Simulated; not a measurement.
# Property card for Ca

Ca:
Space group Fm-3m (No. 225); a = 5.455 Å, b = 5.455 Å, c = 5.455 Å, α = 90.00°, β = 90.00°, γ = 90.00°

| atom | site | symmetry | x | y | z |
|---|---|---|---|---|---|
| Ca | 4a | m-3m | 0.0000 | 0.0000 | 0.0000 |
(The calculation used a cell of 1 atom; values per cell refer to that cell.)

Space group Fm-3m (No. 225), fcc (Cu type); conventional cell a = 5.4551 Å, b = 5.4551 Å, c = 5.4551 Å, α = 90.00°, β = 90.00°, γ = 90.00°.

Method: PBEsol in a plane-wave PAW code. Structure relaxed to zero pressure with the same functional. Other levels are named where they apply.

**Cell and energy**

```json
{
  "volume_per_atom": "40.58 Å³",
  "density": "1.64 g/cm³"
}
```

**Electronic structure**

```json
{
 "electronic_character": "metallic (no gap)",
 "Density of states at the Fermi level": "1.6 states/eV per atom (mean over ±0.08 eV)"
}
```

**Mechanics**

```json
{
  "Bulk modulus (Birch–Murnaghan fit)": "179 kbar",
  "Pressure derivative B′": "3.0",
  "Elastic constants (relaxed ions, GPa)": "C11 = 23.1, C12 = 15.7, C44 = 16.2",
  "mechanical_stability": "stable (all eigenvalues of C positive)",
  "hill_bulk_and_shear_moduli": "18.1 and 9.0 GPa",
  "Young's modulus": "23.2 GPa",
  "Poisson's ratio": "0.29",
  "debye_temperature_from_the_elastic_constants": "227 K"
}
```

Measured values beside these (the calculation is for a static lattice, so differences also hold thermal and zero-point effects unless the basis says static lattice):

| quantity | measured | PBEsol | basis and source |
|---|---|---|---|
| a (Å) | 5.553 | 5.455 | static lattice; 0 K; as given in Gábor I. Csonka, John P. Perdew, Adrienn Ruzsinszky et al., Physical Review B (2009), arXiv:0903.4037 |
| B₀ (GPa) | 18.6 | 17.9 | static lattice; 0 K; corrected for temperature and zero-point phonon effects; sources disagree; as given in H. Levämäki, M. P. J. Punkkinen, K. Kokko et al., Physical Review B (2014), arXiv:1402.3671 |
| C44 (GPa) | 16.0 | 16.2 | temperature not stated; as given in Travis E. Jones, Mark E. Eberhart, Dennis P. Clougherty, Physical Review Letters (2010), arXiv:1012.0803 |

The cell was relaxed with PBEsol under the symmetry of its start. As this level gives no gap, shear constants depend on the k-mesh and smearing (Fermi–Dirac, 0.1 eV here).

Potentials: the later of the program's two PAW sets.
